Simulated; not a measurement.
# H₃S+ (triplet): one geometry, many settings at distance S1–H3 = 1.694 Å

Aim: run H₃S+ (triplet) at one geometry under a spread of methods and options, and see what each costs and gives.

Computed with an electronic-structure code, Gaussian basis. Level: the settings change from run to run.

14 further runs of the same task are left out: 7 that didn't finish, 7 set aside as unsound or not needed.

**1. The geometry**

The geometry derives from a PBE0/def2-TZVP stationary point (not a proven minimum). One bond is set to the value named and the two fragments are kept rigid.

4 atoms, charge 1, spin multiplicity 3.

Atoms are counted from 1 here; the program's logs count them from 0.

Bond lengths: S1–H2 1.357 Å, S1–H4 1.520 Å. Angles: H2–S1–H4 89.9°.

**2. MP2 on ROHF/6-31G**

Input file in.yaml:

```yaml
crystal:
  periodic: [false, false, false]
  atoms:
    - {symbol: S, position_ang: [0.000000, -0.039110, -0.004995]}
    - {symbol: H, position_ang: [0.000000, 1.318370, -0.004995]}
    - {symbol: H, position_ang: [0.000000, -0.036981, 1.689004]}
    - {symbol: H, position_ang: [0.000000, -0.037199, -1.525122]}
basis:
  gaussian: {orbitals: 6-31G}
total_charge: 1
magnetization: {spin_polarized: false, initial_magnetization: 2}
correlation: {method: mp2, electrons: all}
output: {forces: true}
```

Started as:

```bash
> dft run in.yaml --threads 1 --pin off --events-out ev --progress --plain --max-ram 2393MiB
```

The program printed:

```text
Functional definition: HF
  name "HF"
  cite "Fock, Z. Phys. 61, 126 (1930) doi:10.1007/BF01340294"
  parent pbe
  exchange = exact_x
  correlation = 0
236 factors; integrals over basis functions are off by at most 3.3e-4 eV
mean field evaluation 1: about -10849.2594 eV, gradient 8.2e0 eV
mean field evaluation 2: about -10849.2654 eV, gradient 8.2e0 eV
mean field evaluation 4: about -10849.6757 eV, gradient 1.0e0 eV
mean field evaluation 8: about -10849.7414 eV, gradient 1.0e-3 eV
mean field -10849.74112938 eV, -398.7206322861 hartree, gradient 1.9e-6 eV, S^2 2.000000; 0 other end points of the search recorded, 0 dependent functions left out
mean field evaluation 16: about -10849.2600 eV, gradient 7.2e0 eV
reference -10849.74112938 eV, -398.7206322861 hartree; 10, 8 occupied and 9, 11 virtual orbitals, 236 factors
second order -1.55893794 eV of doubles, -0.09132149 eV of singles
the calculation of the forces begins
Total energy: -10851.39138881 eV, -398.7812782016 hartree
Atom 0 at     0.000000    -0.039110    -0.004995 Å, force    -0.000000    -0.265606    -2.090914 eV/Å
Atom 1 at     0.000000     1.318370    -0.004995 Å, force    -0.000000     0.658580     0.193272 eV/Å
Atom 2 at     0.000000    -0.036981     1.689004 Å, force     0.000000    -0.103005     1.426213 eV/Å
Atom 3 at     0.000000    -0.037199    -1.525122 Å, force     0.000000    -0.289970     0.471430 eV/Å
Dipole moment:    -0.000000     0.311709    -0.196989 e Å
```

Wall time 0.18 s (1 thread of Arm Neoverse V1, shared host).

**3. CCSD on ROHF/6-31G***

in.yaml, as its differences from that of step 2:

```diff
@@ -8,6 +8,7 @@
 basis:
-  gaussian: {orbitals: 6-31G}
+  gaussian: {orbitals: "6-31G*"}
 total_charge: 1
 magnetization: {spin_polarized: false, initial_magnetization: 2}
-correlation: {method: mp2, electrons: all}
+correlation: {method: ccsd, electrons: outside_noble_gas}
+accuracy: high
 output: {forces: true}
```

Same command.

The program printed (excerpt; [...] marks lines left out):

```text
Functional definition: HF
  name "HF"
  cite "Fock, Z. Phys. 61, 126 (1930) doi:10.1007/BF01340294"
  parent pbe
[...]
445 factors; integrals over basis functions are off by at most 2.9e-9 eV
[...]
mean field -10851.14704380 eV, -398.7722986881 hartree, gradient 5.6e-8 eV, S^2 2.000000; 0 other end points of the search recorded, 0 dependent functions left out
[...]
5 core orbitals not correlated: weight in the atoms' cores, before any rotation towards them, 1.000 or more for the frozen orbitals, at most 0.000 for the correlated occupied ones
reference -10851.14704380 eV, -398.7722986881 hartree; 5, 3 occupied and 15, 17 virtual orbitals, 445 factors
second order -2.98686039 eV of doubles, -0.16667608 eV of singles
cycle   1  -3.67988621 eV  change   -5.2e-1 eV  update   5.9e-2
[...]
cycle  23  -3.94838003 eV  change  -5.0e-10 eV  update  4.3e-10
[...]
Total energy: -10855.09542383 eV, -398.9173989778 hartree
Atom 0 at     0.000000    -0.039110    -0.004995 Å, force    -0.000000     0.178477    -1.306785 eV/Å
Atom 1 at     0.000000     1.318370    -0.004995 Å, force     0.000000    -0.045971     0.113786 eV/Å
Atom 2 at     0.000000    -0.036981     1.689004 Å, force     0.000000    -0.013882     0.290809 eV/Å
Atom 3 at     0.000000    -0.037199    -1.525122 Å, force     0.000000    -0.118623     0.902190 eV/Å
Dipole moment:     0.000000     0.234115    -0.107324 e Å
```

Wall time 0.87 s (1 thread of Arm Neoverse V1, shared host).

From the report: correlation -3.9484 eV; T1 0.034; largest double amplitude 0.09.

**4. CCSDT/STO-3G**

in.yaml, as its differences from that of step 3:

```diff
@@ -8,7 +8,7 @@
 basis:
-  gaussian: {orbitals: "6-31G*"}
+  gaussian: {orbitals: STO-3G}
 total_charge: 1
-magnetization: {spin_polarized: false, initial_magnetization: 2}
-correlation: {method: ccsd, electrons: outside_noble_gas}
+magnetization: {spin_polarized: true, initial_magnetization: 2}
+hamiltonian: {xc: {name: PBE}}
+correlation: {method: ccsdt, electrons: all}
 accuracy: high
-output: {forces: true}
```

Same command.

The program printed (excerpt; [...] marks lines left out):

```text
Functional definition: PBE
  name "PBE"
  cite "Perdew, Burke & Ernzerhof, Phys. Rev. Lett. 77, 3865 (1996) doi:10.1103/PhysRevLett.77.3865"
  parent pbe
[...]
181 factors; integrals over basis functions are off by at most 2.6e-8 eV
[...]
mean field -10746.48348624 eV, -394.9259838911 hartree, gradient 9.0e-9 eV, S^2 2.008009; 0 other end points of the search recorded, 0 dependent functions left out
reference -10734.03895606 eV, -394.4686558424 hartree; 10, 8 occupied and 2, 4 virtual orbitals, 181 factors
second order -0.99945398 eV of doubles, -0.21401558 eV of singles
cycle   1  -1.58189890 eV  change   -3.7e-1 eV  update   6.1e-2
[...]
cycle  23  -1.86223945 eV  change  -2.9e-10 eV  update  1.1e-10
Total energy: -10735.90119551 eV, -394.5370918798 hartree
```

Wall time 1.3 s (1 thread of Arm Neoverse V1, shared host).

From the report: ⟨S²⟩ of the determinant 2.008 (pure triplet: 2.00); correlation -1.8622 eV; T1 0.017; largest double amplitude 0.15. The orbitals are Kohn-Sham ones, so correlation energy and T1 don't compare with those on Hartree-Fock orbitals.

**5. CASSCF(4,3)/def2-mTZVP**

in.yaml, as its differences from that of step 4:

```diff
@@ -8,7 +8,7 @@
 basis:
-  gaussian: {orbitals: STO-3G}
+  gaussian: {orbitals: def2-mTZVP}
 total_charge: 1
-magnetization: {spin_polarized: true, initial_magnetization: 2}
-hamiltonian: {xc: {name: PBE}}
-correlation: {method: ccsdt, electrons: all}
+magnetization: {spin_polarized: false, initial_magnetization: 2}
+correlation: {active_space: {window: {electrons: 4, orbitals: 3}}}
 accuracy: high
+output: {forces: true}
```

Launched as before.

The program printed (excerpt; [...] marks lines left out):

```text
Functional definition: HF
  name "HF"
  cite "Fock, Z. Phys. 61, 126 (1930) doi:10.1007/BF01340294"
  parent pbe
[...]
555 factors; integrals over basis functions are off by at most 3.8e-9 eV
[...]
mean field -10851.99191000 eV, -398.8033469480 hartree, gradient 7.8e-8 eV, S^2 2.000000; 0 other end points of the search recorded, 0 dependent functions left out
reference -10851.99191000 eV, -398.8033469480 hartree; 10, 8 occupied and 21, 23 virtual orbitals, 555 factors
state -10851.99191000 eV, -398.8033469480 hartree
[...]
Total energy: -10851.99191000 eV, -398.8033469480 hartree
Atom 0 at     0.000000    -0.039110    -0.004995 Å, force    -0.000000     0.542534    -3.439905 eV/Å
Atom 1 at     0.000000     1.318370    -0.004995 Å, force     0.000000    -0.379021     0.242496 eV/Å
Atom 2 at     0.000000    -0.036981     1.689004 Å, force    -0.000000     0.027058     1.070196 eV/Å
Atom 3 at     0.000000    -0.037199    -1.525122 Å, force    -0.000000    -0.190570     2.127214 eV/Å
Dipole moment:     0.000000     0.239572    -0.159228 e Å
```

Wall time 0.84 s (1 thread of Arm Neoverse V1, shared host).

From the report: 9 determinants; active occupations 2.00, 1.00, 1.00. With so small a space the active step adds no correlation: the energy is the mean field's.

**6. CCSDT on UHF/6-31G**

Input file in.yaml:

```yaml
crystal:
  periodic: [false, false, false]
  atoms:
    - {symbol: S, position_ang: [0.000000, -0.039110, -0.004995]}
    - {symbol: H, position_ang: [0.000000, 1.318370, -0.004995]}
    - {symbol: H, position_ang: [0.000000, -0.036981, 1.689004]}
    - {symbol: H, position_ang: [0.000000, -0.037199, -1.525122]}
basis:
  gaussian: {orbitals: 6-31G}
total_charge: 1
magnetization: {spin_polarized: true, initial_magnetization: 2}
correlation: {method: ccsdt, electrons: outside_noble_gas}
```

Same command.

The program printed (excerpt; [...] marks lines left out):

```text
Functional definition: HF
  name "HF"
  cite "Fock, Z. Phys. 61, 126 (1930) doi:10.1007/BF01340294"
  parent pbe
[...]
388 factors; integrals over basis functions are off by at most 8.8e-8 eV
[...]
mean field -10849.96731205 eV, -398.7289443460 hartree, gradient 2.3e-6 eV, S^2 2.047555; 0 other end points of the search recorded, 0 dependent functions left out
5 core orbitals not correlated: weight in the atoms' cores, before any rotation towards them, 1.000 or more for the frozen orbitals, at most 0.000 for the correlated occupied ones
reference -10849.96731205 eV, -398.7289443460 hartree; 5, 3 occupied and 9, 11 virtual orbitals, 388 factors
second order -1.36688780 eV of doubles, -0.00000000 eV of singles
cycle   1  -1.69946606 eV  change   -3.3e-1 eV  update   5.7e-2
[...]
cycle  13  -1.99448581 eV  change    5.5e-7 eV  update   6.4e-7
Total energy: -10851.96179786 eV, -398.8022403475 hartree
```

It took 0.84 s on 1 thread of Arm Neoverse V1, shared host.

From the report: ⟨S²⟩ of the determinant 2.048 (pure triplet: 2.00); correlation -1.9945 eV; T1 0.018; largest double amplitude 0.10.

**7. HF/6-31G**

in.yaml, as its differences from that of step 6:

```diff
@@ -11,2 +11,3 @@
 magnetization: {spin_polarized: true, initial_magnetization: 2}
-correlation: {method: ccsdt, electrons: outside_noble_gas}
+hamiltonian: {xc: hf, pseudopotentials: {relativity: none}}
+output: {orbitals: {seedname: orbitals}}
```

Launched as before.

The program printed:

```text
Functional definition: HF
  name "HF"
  cite "Fock, Z. Phys. 61, 126 (1930) doi:10.1007/BF01340294"
  parent pbe
  exchange = exact_x
  correlation = 0
236 factors; integrals over basis functions are off by at most 3.3e-4 eV
mean field evaluation 1: about -10849.2531 eV, gradient 7.2e0 eV
mean field evaluation 2: about -10849.2600 eV, gradient 7.2e0 eV
mean field evaluation 4: about -10849.9279 eV, gradient 1.3e0 eV
mean field evaluation 8: about -10849.9671 eV, gradient 6.7e-3 eV
mean field -10849.96707648 eV, -398.7289356889 hartree, gradient 2.3e-5 eV, S^2 2.047553; 0 other end points of the search recorded, 0 dependent functions left out
reference -10849.96707648 eV, -398.7289356889 hartree; 10, 8 occupied and 9, 11 virtual orbitals, 236 factors
Total energy: -10849.96707648 eV, -398.7289356889 hartree
```

Wall time 0.12 s (1 thread of Arm Neoverse V1, shared host).

From the report: ⟨S²⟩ of the determinant 2.048 (pure triplet: 2.00).

**8. CISD/6-31++G****

Input file in.yaml:

```yaml
crystal:
  periodic: [false, false, false]
  atoms:
    - {symbol: S, position_ang: [0.000000, -0.039110, -0.004995]}
    - {symbol: H, position_ang: [0.000000, 1.318370, -0.004995]}
    - {symbol: H, position_ang: [0.000000, -0.036981, 1.689004]}
    - {symbol: H, position_ang: [0.000000, -0.037199, -1.525122]}
basis:
  gaussian: {orbitals: "6-31++G**"}
total_charge: 1
magnetization: {spin_polarized: false, initial_magnetization: 2}
correlation: {active_space: {ras: {orbitals: [3, 2, 31], electrons: 8, max_holes: 2, max_particles: 2}, fixed_orbitals: true}}
accuracy: high
```

The command is unchanged.

The program printed:

```text
Functional definition: HF
  name "HF"
  cite "Fock, Z. Phys. 61, 126 (1930) doi:10.1007/BF01340294"
  parent pbe
  exchange = exact_x
  correlation = 0
783 factors; integrals over basis functions are off by at most 4.0e-9 eV
mean field evaluation 1: about -10850.8524 eV, gradient 9.3e0 eV
mean field evaluation 2: about -10850.8740 eV, gradient 9.3e0 eV
mean field evaluation 4: about -10851.4268 eV, gradient 1.1e0 eV
mean field evaluation 8: about -10851.4811 eV, gradient 1.3e-1 eV
mean field evaluation 16: about -10851.4815 eV, gradient 7.3e-8 eV
mean field -10851.48145557 eV, -398.7845880940 hartree, gradient 7.3e-8 eV, S^2 2.000000; 0 other end points of the search recorded, 0 dependent functions left out
reference -10851.48145557 eV, -398.7845880940 hartree; 10, 8 occupied and 31, 33 virtual orbitals, 783 factors
state -10855.61007170 eV, -398.9363119383 hartree
Total energy: -10855.61007170 eV, -398.9363119383 hartree
```

Run time: 1.2 s. Hardware: 1 thread of Arm Neoverse V1, shared host.

From the report: 42,196 determinants.

**9. MP2 on UHF/def2-TZVP**

Input file in.yaml:

```yaml
crystal:
  periodic: [false, false, false]
  atoms:
    - {symbol: S, position_ang: [0.000000, -0.039110, -0.004995]}
    - {symbol: H, position_ang: [0.000000, 1.318370, -0.004995]}
    - {symbol: H, position_ang: [0.000000, -0.036981, 1.689004]}
    - {symbol: H, position_ang: [0.000000, -0.037199, -1.525122]}
basis:
  gaussian: {orbitals: def2-TZVP}
total_charge: 1
magnetization: {spin_polarized: true, initial_magnetization: 2}
correlation: {method: mp2, electrons: outside_noble_gas}
```

Launched as before.

The program printed:

```text
Functional definition: HF
  name "HF"
  cite "Fock, Z. Phys. 61, 126 (1930) doi:10.1007/BF01340294"
  parent pbe
  exchange = exact_x
  correlation = 0
374 factors; integrals over basis functions are off by at most 1.1e-3 eV
mean field evaluation 1: about -10851.9176 eV, gradient 9.4e0 eV
mean field evaluation 2: about -10851.9222 eV, gradient 9.4e0 eV
mean field evaluation 4: about -10852.8767 eV, gradient 1.9e0 eV
mean field evaluation 8: about -10852.9403 eV, gradient 1.7e-3 eV
mean field -10852.94029288 eV, -398.8381993763 hartree, gradient 2.0e-6 eV, S^2 2.061315; 0 other end points of the search recorded, 0 dependent functions left out
5 core orbitals not correlated: weight in the atoms' cores, before any rotation towards them, 1.000 or more for the frozen orbitals, at most 0.000 for the correlated occupied ones
reference -10852.94029288 eV, -398.8381993763 hartree; 5, 3 occupied and 45, 47 virtual orbitals, 374 factors
second order -4.08156545 eV of doubles, -0.00000000 eV of singles
Total energy: -10857.02185833 eV, -398.9881941400 hartree
```

It took 0.27 s on 1 thread of Arm Neoverse V1, shared host.

From the report: ⟨S²⟩ of the determinant 2.061 (pure triplet: 2.00).

**10. NEVPT2(4,5)/def2-mTZVP**

in.yaml, as its differences from that of step 9:

```diff
@@ -8,5 +8,6 @@
 basis:
-  gaussian: {orbitals: def2-TZVP}
+  gaussian: {orbitals: def2-mTZVP}
 total_charge: 1
-magnetization: {spin_polarized: true, initial_magnetization: 2}
-correlation: {method: mp2, electrons: outside_noble_gas}
+magnetization: {spin_polarized: false, initial_magnetization: 2}
+hamiltonian: {pseudopotentials: {relativity: scalar}}
+correlation: {method: sc_nevpt2, electrons: all, active_space: {window: {electrons: 4, orbitals: 5}}}
```

Same command.

The program printed:

```text
Functional definition: HF
  name "HF"
  cite "Fock, Z. Phys. 61, 126 (1930) doi:10.1007/BF01340294"
  parent pbe
  exchange = exact_x
  correlation = 0
303 factors; integrals over basis functions are off by at most 8.6e-4 eV
mean field evaluation 1: about -10877.6011 eV, gradient 9.3e0 eV
mean field evaluation 2: about -10877.6034 eV, gradient 9.3e0 eV
mean field evaluation 4: about -10878.1458 eV, gradient 1.2e0 eV
mean field evaluation 8: about -10878.2093 eV, gradient 1.3e-1 eV
mean field -10878.20967626 eV, -399.7668320874 hartree, gradient 4.2e-6 eV, S^2 2.000000; 0 other end points of the search recorded, 0 dependent functions left out
reference -10878.20967626 eV, -399.7668320874 hartree; 10, 8 occupied and 21, 23 virtual orbitals, 303 factors
state -10879.07607474 eV, -399.7986716439 hartree
state -10879.07607474 eV, -399.7986716439 hartree; corrected -10882.62445841 eV, -399.9290723389 hartree
Total energy: -10882.62445841 eV, -399.9290723389 hartree
Relativity: scalar
```

Wall time 1 s (1 thread of Arm Neoverse V1, shared host).

From the report: 100 determinants; active occupations 1.95, 1.00, 1.00, 0.05, 0.00.

**11. All runs side by side**

Where basis and cores are those of an earlier FCI/6-31G run (-10851.9626 eV), and the state is the same kind, the miss against it is given.

| level | correlated | functions | energy (eV) | from FCI (meV) | time |
| --- | --- | --- | --- | --- | --- |
| MP2 on ROHF/6-31G | all | 19 | -10851.3914 |  | 0.18 s |
| CCSD on ROHF/6-31G* | outside noble gas | 25 | -10855.0954 |  | 0.87 s |
| CCSDT/STO-3G (on PBE orbitals) | all | 12 | -10735.9012 |  | 1.3 s |
| CASSCF(4,3)/def2-mTZVP |  | 31 | -10851.9919 |  | 0.84 s |
| CCSDT on UHF/6-31G | outside noble gas | 19 | -10851.9618 | 0.8 | 0.84 s |
| HF/6-31G |  | 19 | -10849.9671 |  | 0.12 s |
| CISD/6-31++G** | valence | 41 | -10855.6101 |  | 1.2 s |
| MP2 on UHF/def2-TZVP | outside noble gas | 55 | -10857.0219 |  | 0.27 s |
| NEVPT2(4,5)/def2-mTZVP (relativity set) | all | 31 | -10882.6245 |  | 1 s |

**12. Outcome**

| quantity | value |
| --- | --- |
| runs | 9 |
| quickest | HF/6-31G, 0.12 s |
| slowest | CCSDT/STO-3G (on PBE orbitals), 1.3 s |

**Reading.** Total energies in different bases, with other cores or another treatment of relativity can't be set against each other. CCSDT/STO-3G (on PBE orbitals) took 11 times as long as HF/6-31G; the jobs differ in more than the method.
